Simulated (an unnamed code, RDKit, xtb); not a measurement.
# C4H8O2: which of the isomers drawn lies lowest?, part 2 of 2

A sample of isomers of C4H8O2 is drawn. Aim: find which of them has the lowest free energy at 298.15 K, then its properties. The sample is small against all isomers, and the most stable one of this formula need not be in it.

xtb, the unnamed code and PySCF; isolated molecules. Earlier steps stand in the parts before.

### Step 10. c120a at MP2/def2-TZVPP

input.yaml reads:

```yaml
crystal:
  periodic: [false, false, false]
  atoms:
    - {symbol: C, position_ang: [-2.092525, 0.535271, -0.777944]}
    - {symbol: C, position_ang: [-0.975181, 1.381584, -0.168517]}
    - {symbol: C, position_ang: [0.189233, 0.541206, 0.350860]}
    - {symbol: C, position_ang: [1.310244, 1.359496, 0.951845]}
    - {symbol: O, position_ang: [1.347088, 2.562575, 1.026913]}
    - {symbol: O, position_ang: [2.307811, 0.574416, 1.413718]}
    - {symbol: H, position_ang: [-2.515820, -0.167915, -0.040956]}
    - {symbol: H, position_ang: [-2.917012, 1.166957, -1.143893]}
    - {symbol: H, position_ang: [-1.727955, -0.062292, -1.630564]}
    - {symbol: H, position_ang: [-1.369895, 1.995707, 0.657852]}
    - {symbol: H, position_ang: [-0.593352, 2.101155, -0.911516]}
    - {symbol: H, position_ang: [0.628014, -0.079832, -0.450796]}
    - {symbol: H, position_ang: [-0.142756, -0.180371, 1.118633]}
    - {symbol: H, position_ang: [2.983684, 1.170721, 1.779244]}
basis:
  gaussian:
    orbitals: def2-TZVPP
total_charge: 0
correlation:
  method: mp2
  frozen_orbitals: {C: 1, O: 1, H: 0}
```

On the command line:

```
$ dft run input.yaml --threads 4 --pin off --max-ram 8700MiB --events-out events.jsonl --progress --plain --runs-dir runs
```

Standard output:

```text
Warning: RAYON_NUM_THREADS=4 ignored (pool sized by the plan → 4); use --threads N
Functional definition: HF
  name "HF"
  exchange = exact_x
  correlation = 0
1790 factors; integrals over basis functions are off by at most 1.1e-3 eV
mean field evaluation 1: about -8321.2532 eV, gradient 5.0e1 eV
mean field evaluation 2: about -8321.5397 eV, gradient 5.0e1 eV
mean field evaluation 4: about -8326.8194 eV, gradient 5.7e0 eV
mean field evaluation 8: about -8326.9258 eV, gradient 5.4e-1 eV
mean field evaluation 16: about -8326.9276 eV, gradient 2.5e-6 eV
mean field -8326.92758589 eV, -306.0089445872 hartree, gradient 2.5e-6 eV, S^2 0.000000; 0 other end points of the search recorded, 0 dependent functions left out
6 core orbitals not correlated: weight in the atoms' cores, before any rotation towards them, 1.000 or more for the frozen orbitals, at most 0.000 for the correlated occupied ones
reference -8326.92758589 eV, -306.0089445872 hartree; 18, 18 occupied and 274, 274 virtual orbitals, 1790 factors
second order -31.18885405 eV of doubles, -0.00000000 eV of singles
Total energy: -8358.11643994 eV, -307.1551138331 hartree
```

Run time: 5.7 s. Hardware: 4 threads of Arm Neoverse V1, shared host; peak memory 0.86 GiB.

### Step 11. c527a at CCSD(T)/def2-SVP

input.yaml reads:

```yaml
crystal:
  periodic: [false, false, false]
  atoms:
    - {symbol: C, position_ang: [-1.162906, -0.217878, 0.125125]}
    - {symbol: C, position_ang: [-0.493264, 1.145873, 0.377952]}
    - {symbol: C, position_ang: [-0.745189, 2.142956, -0.752593]}
    - {symbol: C, position_ang: [0.997856, 0.969042, 0.623546]}
    - {symbol: O, position_ang: [1.886316, 1.421106, -0.055684]}
    - {symbol: O, position_ang: [1.242767, 0.219264, 1.721237]}
    - {symbol: H, position_ang: [-2.249201, -0.089879, -0.001005]}
    - {symbol: H, position_ang: [-0.991232, -0.909874, 0.961971]}
    - {symbol: H, position_ang: [-0.770204, -0.683278, -0.793910]}
    - {symbol: H, position_ang: [-0.903548, 1.546502, 1.322820]}
    - {symbol: H, position_ang: [-0.278900, 3.116661, -0.542039]}
    - {symbol: H, position_ang: [-1.826088, 2.298331, -0.893259]}
    - {symbol: H, position_ang: [-0.321256, 1.775223, -1.699768]}
    - {symbol: H, position_ang: [2.209675, 0.145156, 1.796346]}
basis:
  gaussian: {orbitals: def2-SVP}
correlation: {method: ccsd_t, frozen_orbitals: {C: 1, O: 1, H: 0}}
```

On the command line:

```
$ dft run input.yaml --threads 4 --pin off --max-ram 8700MiB --events-out events.jsonl --progress --plain --runs-dir runs
```

Standard output (excerpt; [...] marks lines left out):

```text
Warning: RAYON_NUM_THREADS=4 ignored (pool sized by the plan → 4); use --threads N
[... 2 set-up lines as earlier in the session ...]
[...]
1259 factors; integrals over basis functions are off by at most 1.4e-3 eV
[...]
mean field -8317.26254604 eV, -305.6537609239 hartree, gradient 8.9e-6 eV, S^2 0.000000; 0 other end points of the search recorded, 0 dependent functions left out
6 core orbitals not correlated: weight in the atoms' cores, before any rotation towards them, 1.000 or more for the frozen orbitals, at most 0.000 for the correlated occupied ones
reference -8317.26254604 eV, -305.6537609239 hartree; 18, 18 occupied and 100, 100 virtual orbitals, 1259 factors
second order -25.20980900 eV of doubles, -0.00000000 eV of singles
cycle   1  -25.75500800 eV  change   -5.5e-1 eV  update   1.2e-1
[...]
cycle   9  -26.58069964 eV  change   -1.9e-5 eV  update   2.1e-5
perturbative correction -0.81369224 eV, -0.0299026381 hartree
Total energy: -8344.65693792 eV, -306.6604862569 hartree
```

Run time: 16 s. Hardware: 4 threads of Arm Neoverse V1, shared host; peak memory 0.86 GiB.

### Step 12. The ranking

Energies in kcal/mol from c527a; G adds the thermal terms to the CCSD(T)/def2-SVP + MP2/def2-TZVPP - MP2/def2-SVP energy. The columns left of the relaxed level are at the tight-binding geometries.

```csv
label,SMILES,spin,GFN2-xTB,HF/STO-3G,r2SCAN-D4/def2-SVP,B3LYP/def2-SVP,HF/def2-SVP,MP2/def2-SVP,CCSD(T)/def2-SVP + MP2/def2-TZVPP - MP2/def2-SVP,G,share at equilibrium,T1
c527a,CC(C)C(=O)O,singlet,0.0,0.0,0.0,0.0,0.0,0.0,0.0,0.0,75.4 %,0.013
c120a,CCCC(=O)O,singlet,0.7,-0.5,0.5,-0.1,-0.2,1.4,0.9,0.7,24.6 %,0.013
c836a,CC1OCCO1,singlet,8.8,-18.2,31.7,30.4,30.1,36.2,29.5,30.4,< 0.1 %,0.010
c459a,C1COCOC1,singlet,8.3,-15.9,31.3,31.4,32.0,37.0,30.6,33.8,< 0.1 %,0.010
```

Lowest found: c527a, `CC(C)C(=O)O`, a singlet. Bond lengths: C1–C2 1.540 Å, C2–C3 1.528 Å, C2–C4 1.522 Å, C4–O5 1.206 Å, C4–O6 1.352 Å, C1–H7 1.101 Å, C1–H8 1.099 Å, C1–H9 1.102 Å, C2–H10 1.105 Å, C3–H11 1.100 Å, C3–H12 1.101 Å, C3–H13 1.101 Å, O6–H14 0.973 Å. Some angles: C1–C2–C3 112.6°, C1–C2–C4 110.5°, C3–C2–C4 110.9°, C2–C4–O5 126.0°, C2–C4–O6 111.9°, O5–C4–O6 122.1°, C1–C2–H10 107.5°, C3–C2–H10 109.6°, C4–C2–H10 105.5°, C2–C1–H7 110.2°.

```xyz
14

C    -1.1629   -0.2179    0.1251
C    -0.4933    1.1459    0.3780
C    -0.7452    2.1430   -0.7526
C     0.9979    0.9690    0.6235
O     1.8863    1.4211   -0.0557
O     1.2428    0.2193    1.7212
H    -2.2492   -0.0899   -0.0010
H    -0.9912   -0.9099    0.9620
H    -0.7702   -0.6833   -0.7939
H    -0.9035    1.5465    1.3228
H    -0.2789    3.1167   -0.5420
H    -1.8261    2.2983   -0.8933
H    -0.3213    1.7752   -1.6998
H     2.2097    0.1452    1.7963
```

### Step 13. Summary of results

What follows sums up all 2 parts.

```
                                 quantity                                                                     value
                   lowest structure found                                                      CC(C)C(=O)O, singlet
                            next finalist                              CCCC(=O)O, singlet, 0.7 kcal/mol higher in G
share at equilibrium, among the finalists                                                                    75.4 %
                                   funnel  38 starts, 38 minima at GFN2-xTB, 18 screening runs, 4 relaxed, 4 ranked
```

**Reading.** `CC(C)C(=O)O` comes out lowest. Its margin of 0.7 kcal/mol is inside the likely error of CCSD(T)/def2-SVP + MP2/def2-TZVPP - MP2/def2-SVP with harmonic terms (about 1.5 kcal/mol), so the order of the first two is not settled. GFN2-xTB, r2SCAN-D4/def2-SVP and MP2/def2-SVP already put its bonding pattern lowest among the structures in one piece; HF/STO-3G favours the singlet CC1OCCO1; B3LYP/def2-SVP and HF/def2-SVP favour the singlet CCCC(=O)O. 22 minima inside the window were never screened. Measured heats of formation are -475.9 kJ/mol (298.15 K; CRC Handbook of Chemistry and Physics) for c120a and -352 kJ/mol (298.15 K; CRC Handbook of Chemistry and Physics) for c836a: a difference of +123.9 kJ/mol, against +118.7 calculated. Lowest found is not proven lowest: the search is finite, and each finalist counts with one conformer. Only 14 drawn patterns were tried, so whole families of isomers are missing, and the result ranks this sample alone. The lowest isomer need not be the one that is made and kept in a bottle, which depends on barriers.
